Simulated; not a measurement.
We consider zinc-blende HgS (metastable phase), described by r²SCAN+SOC (plane waves, PAW).

Settings: plane-wave cutoff 560 eV, 10×10×10 k mesh, Fermi–Dirac smearing 0.01 eV, PAW data made under PBE.

The volume scan:

| V (Å³/atom) | E − E_lowest (meV/atom) | P (GPa) |
|---|---|---|
| 24.210 | 19.60 | 4.32 |
| 24.725 | 8.36 | 2.71 |
| 25.240 | 2.01 | 1.27 |
| 25.755 | 0.00 | 0.00 |
| 26.270 | 1.87 | -1.14 |
| 26.785 | 7.19 | -2.15 |
| 27.300 | 15.57 | -3.05 |

Problem. Estimate the bulk modulus from the pressures at 25.240 and 26.270 Å³/atom, and compare it with a fit to all energies.

Solution. B = −V dP/dV. Between V = 25.240 and 26.270 Å³/atom, dP/dV = (-1.14 − (1.27))/(26.270 − 25.240) = -2.34 GPa per Å³/atom; at the midpoint 25.755 Å³/atom this gives B ≈ 60.3 GPa. The third-order Birch–Murnaghan fit gives V0 = 25.754 Å³/atom, B0 = 60.2 GPa, B′ = 4.8, which lies within 1 % of that estimate.

Measured, for comparison: equilibrium volume per atom 24.91 Å³/atom (295 K, not corrected to a static lattice; as tabulated in Cardona et al. (2009), arXiv:0908.2634). Computed (rounded) less measured: equilibrium volume per atom +3.4 %.

Cost on a shared machine: roughly 11 core-minutes.
